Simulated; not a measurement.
# AlO+ (singlet): correlated methods under varied settings, part 2 of 2

Gaussian basis; the settings change from run to run. Earlier steps stand in the parts before.

## 7. NEVPT4(SD)(6,3)/6-31G

in.yaml

```yaml
crystal:
  periodic: [false, false, false]
  atoms:
    - {symbol: Al, position_ang: [0.000000, 0.000000, 0.000000]}
    - {symbol: O, position_ang: [0.000000, 0.000000, 1.732900]}
basis:
  gaussian: {orbitals: 6-31G}
total_charge: 1
correlation: {method: fic_nevpt4_sd, electrons: valence, active_space: {window: {electrons: 6, orbitals: 3}}}
```

The run is started by

```bash
$ dft run in.yaml --threads 1 --pin off --events-out ev --progress --plain --max-ram 2393MiB
```

What it wrote, cut to the lines that bear on the results:

```text
Functional definition: HF
  name "HF"
  cite "Fock, Z. Phys. 61, 126 (1930) doi:10.1007/BF01340294"
  parent pbe
[...]
213 factors; integrals over basis functions are off by at most 1.5e-4 eV
[...]
mean field -8607.05274653 eV, -316.3033543650 hartree, gradient 2.7e-6 eV, S^2 0.000000; 6 other end points of the search recorded, 0 dependent functions left out; unrestricted orbitals would lower it
reference -8607.05274653 eV, -316.3033543650 hartree; 10, 10 occupied and 12, 12 virtual orbitals, 213 factors
state -8607.05274653 eV, -316.3033543650 hartree
state -8607.05274653 eV, -316.3033543650 hartree; corrected -8611.86115337 eV, -316.4800600572 hartree
WARN: 3 active orbitals are nearly empty or full. The corrections depend on them more than the energy does, and are more stable in an active space without them
Total energy: -8611.86115337 eV, -316.4800600572 hartree
```

Wall time 3 s (1 thread of Intel Xeon at 2.50GHz, shared host).

From the report: 1 determinant; active occupations 2.00, 2.00, 2.00. The report marks this result as in doubt.

## 8. CCSDT(Q)/B on UHF/STO-3G

in.yaml

```yaml
crystal:
  periodic: [false, false, false]
  atoms:
    - {symbol: Al, position_ang: [0.000000, 0.000000, 0.000000]}
    - {symbol: O, position_ang: [0.000000, 0.000000, 1.732900]}
basis:
  gaussian: {orbitals: STO-3G}
total_charge: 1
magnetization: {spin_polarized: true, initial_magnetization: 0}
correlation: {method: ccsdt_q_b, electrons: all}
```

Launched as before.

What it wrote, cut to the lines that bear on the results:

```text
Functional definition: HF
  name "HF"
  cite "Fock, Z. Phys. 61, 126 (1930) doi:10.1007/BF01340294"
  parent pbe
[...]
223 factors; integrals over basis functions are off by at most 3.8e-8 eV
[...]
mean field -8507.56474007 eV, -312.6472375632 hartree, gradient 8.4e-7 eV, S^2 1.025937; 19 other end points of the search recorded, 0 dependent functions left out
determinant -8507.56474007 eV, -312.6472375632 hartree, with singles and doubles -8509.17535692 eV, -312.7064266404 hartree
determinant -8505.83933006 eV, -312.5838299149 hartree, with singles and doubles -8508.12268749 eV, -312.6677417527 hartree
determinant -8505.63630148 eV, -312.5763687521 hartree, with singles and doubles -8508.00154227 eV, -312.6632897477 hartree
determinant -8504.89317335 eV, -312.5490592969 hartree, with singles and doubles -8508.40740001 eV, -312.6782047447 hartree
determinant -8499.75270425 eV, -312.3601505417 hartree, with singles and doubles -8501.93156804 eV, -312.4402223094 hartree
reference -8507.56474007 eV, -312.6472375632 hartree; 10, 10 occupied and 4, 4 virtual orbitals, 223 factors
second order -1.06753555 eV of doubles, -0.00000000 eV of singles
cycle   1  -1.25073468 eV  change   -1.8e-1 eV  update   9.0e-2
[...]
cycle   2  -2.10900712 eV  change   -9.2e-9 eV  update   1.3e-7
perturbative correction -0.03985815 eV, -0.0014647601 hartree
WARN: the results are in doubt because among natural orbitals full CI differs from the method by +0.837 eV
Total energy: -8509.71360535 eV, -312.7262069057 hartree
In doubt: among natural orbitals full CI differs from the method by +0.837 eV
```

Wall time 30 s (1 thread of Intel Xeon at 2.50GHz, shared host); peak memory 0.31 GiB.

From the report: ⟨S²⟩ of the determinant 1.026 (pure singlet: 0.00); correlation -2.1489 eV; T1 0.029; largest double amplitude 0.69. The determinant is far from a pure spin state, so its energy mixes those of several spin states (harmless only where they are near-degenerate, as at dissociation). Mind the lines of doubt at the end of the log.

## 9. CCSD(T) on UHF/def2-mTZVP

in.yaml

```yaml
crystal:
  periodic: [false, false, false]
  atoms:
    - {symbol: Al, position_ang: [0.000000, 0.000000, 0.000000]}
    - {symbol: O, position_ang: [0.000000, 0.000000, 1.732900]}
basis:
  gaussian: {orbitals: def2-mTZVP, fitting: {mean_field: def2-universal-jkfit}}
total_charge: 1
magnetization: {spin_polarized: true, initial_magnetization: 0}
correlation: {method: ccsd_t, electrons: all}
scf: {lower_state_search: off}
output: {forces: true}
```

The command is unchanged.

What it wrote, cut to the lines that bear on the results:

```text
Functional definition: HF
  name "HF"
  cite "Fock, Z. Phys. 61, 126 (1930) doi:10.1007/BF01340294"
  parent pbe
[...]
205 factors; integrals over basis functions are off by at most 8.8e-1 eV
[...]
mean field -8611.91025115 eV, -316.4818643675 hartree, gradient 1.3e-6 eV, S^2 1.009691; 2 other end points of the search recorded, 0 dependent functions left out
reference -8611.91025115 eV, -316.4818643675 hartree; 10, 10 occupied and 36, 36 virtual orbitals, 205 factors
second order -7.19053812 eV of doubles, -0.00000000 eV of singles
cycle   1  -7.35854270 eV  change   -1.7e-1 eV  update   7.3e-2
[...]
cycle  19  -7.60634999 eV  change   -2.0e-7 eV  update   3.7e-7
perturbative correction -0.20862462 eV, -0.0076668133 hartree
[...]
Total energy: -8619.72522577 eV, -316.7690593873 hartree
Atom 0 at     0.000000     0.000000     0.000000 Å, force     0.000000    -0.000000    -0.137464 eV/Å
Atom 1 at     0.000000     0.000000     1.732900 Å, force    -0.000000     0.000000     0.137464 eV/Å
Dipole moment:     0.000000     0.000000    -0.991961 e Å
Checks for a lower state left out: starts, cluster_reference, orbital_swaps, neighbouring_geometries, increment
```

Wall time 32 s (1 thread of Intel Xeon at 2.50GHz, shared host).

From the report: ⟨S²⟩ of the determinant 1.010 (pure singlet: 0.00); correlation -7.8150 eV; T1 0.017; largest double amplitude 0.04. The determinant is far from a pure spin state, so its energy mixes those of several spin states (harmless only where they are near-degenerate, as at dissociation).

## 10. CCSD(T) on UHF/def2-SVPD

in.yaml

```yaml
crystal:
  periodic: [false, false, false]
  atoms:
    - {symbol: Al, position_ang: [0.000000, 0.000000, 0.000000]}
    - {symbol: O, position_ang: [0.000000, 0.000000, 1.732900]}
basis:
  gaussian: {orbitals: def2-SVPD}
total_charge: 1
magnetization: {spin_polarized: true, initial_magnetization: 0}
correlation: {method: ccsd_t, electrons: outside_noble_gas}
output: {forces: true}
```

Launched as before.

What it wrote, cut to the lines that bear on the results:

```text
Functional definition: HF
  name "HF"
  cite "Fock, Z. Phys. 61, 126 (1930) doi:10.1007/BF01340294"
  parent pbe
[...]
433 factors; integrals over basis functions are off by at most 8.2e-4 eV
[...]
mean field -8607.26754804 eV, -316.3112481751 hartree, gradient 1.4e-6 eV, S^2 1.009004; 16 other end points of the search recorded, 0 dependent functions left out
determinant -8607.26754804 eV, -316.3112481751 hartree, with singles and doubles -8612.23795448 eV, -316.4939072426 hartree
determinant -8606.24129339 eV, -316.2735340122 hartree, with singles and doubles -8611.66502524 eV, -316.4728524813 hartree
determinant -8604.46471874 eV, -316.2082460981 hartree, with singles and doubles -8611.88946818 eV, -316.4811006074 hartree
determinant -8604.23683652 eV, -316.1998715809 hartree, with singles and doubles -8609.04746755 eV, -316.3766590105 hartree
[...]
6 core orbitals not correlated: weight in the atoms' cores, before any rotation towards them, 1.000 or more for the frozen orbitals, at most 0.000 for the correlated occupied ones
reference -8607.26754804 eV, -316.3112481751 hartree; 4, 4 occupied and 37, 37 virtual orbitals, 433 factors
second order -4.60479229 eV of doubles, -0.00000000 eV of singles
cycle   1  -4.99772592 eV  change    1.6e-6 eV  update   3.0e-6
[...]
cycle   4  -4.99772667 eV  change   -6.9e-7 eV  update   3.3e-7
perturbative correction -0.15143775 eV, -0.0055652346 hartree
WARN: the results are in doubt because among natural orbitals full CI differs from the method by +0.137 eV
[...]
Total energy: -8612.41671246 eV, -316.5004764773 hartree
Atom 0 at     0.000000     0.000000     0.000000 Å, force     0.000000    -0.000000    -0.662658 eV/Å
Atom 1 at     0.000000     0.000000     1.732900 Å, force    -0.000000     0.000000     0.662658 eV/Å
Dipole moment:    -0.000000     0.000000    -1.020548 e Å
In doubt: among natural orbitals full CI differs from the method by +0.137 eV
```

Wall time 47 s (1 thread of Intel Xeon at 2.50GHz, shared host).

From the report: ⟨S²⟩ of the determinant 1.009 (pure singlet: 0.00); correlation -5.1492 eV; T1 0.026; largest double amplitude 0.04. The determinant is far from a pure spin state, so its energy mixes those of several spin states (harmless only where they are near-degenerate, as at dissociation). Mind the lines of doubt at the end of the log.

## 11. All runs side by side

Where basis and cores are those of an earlier FCI/6-31G run (-8612.7602 eV), and the state is the same kind, the miss against it is given. † marks a result that the program doubts.

```
                                               level         correlated  functions  energy (eV)  from FCI (meV)   time
                     MRCISD+Q(relaxed)(4,3)/STO-3G †            valence         14   -8508.6347                  2.8 s
            CCSDT on RHF/def2-SVP (relativity set) †  outside noble gas         32   -8624.0425                   14 s
MRCISD+Q(relaxed)(2,2)/6-31G (beside a point charge)                all         22   -8610.7474                    4 s
                         BCCD(T) on RHF/def2-mTZVP †  outside noble gas         46   -8617.1265                   20 s
                           CCSDT(Q)/B on UHF/6-31G †  outside noble gas         22   -8612.7837           -23.5   12 s
                             NEVPT4(SD)(6,3)/6-31G †            valence         22   -8611.8612                    3 s
                          CCSDT(Q)/B on UHF/STO-3G †                all         14   -8509.7136                   30 s
                           CCSD(T) on UHF/def2-mTZVP                all         46   -8619.7252                   32 s
                          CCSD(T) on UHF/def2-SVPD †  outside noble gas         47   -8612.4167                   47 s
```

## 12. Outcome

This closing draws on all 2 parts.

| quantity | value |
| --- | --- |
| runs | 9 |
| quickest | MRCISD+Q(relaxed)(4,3)/STO-3G †, 2.8 s |
| slowest | CCSD(T) on UHF/def2-SVPD †, 47 s |

In words: Total energies in different bases, with other cores or another treatment of relativity can't be set against each other. CCSD(T) on UHF/def2-SVPD † took 17 times as long as MRCISD+Q(relaxed)(4,3)/STO-3G †; the jobs differ in more than the method.
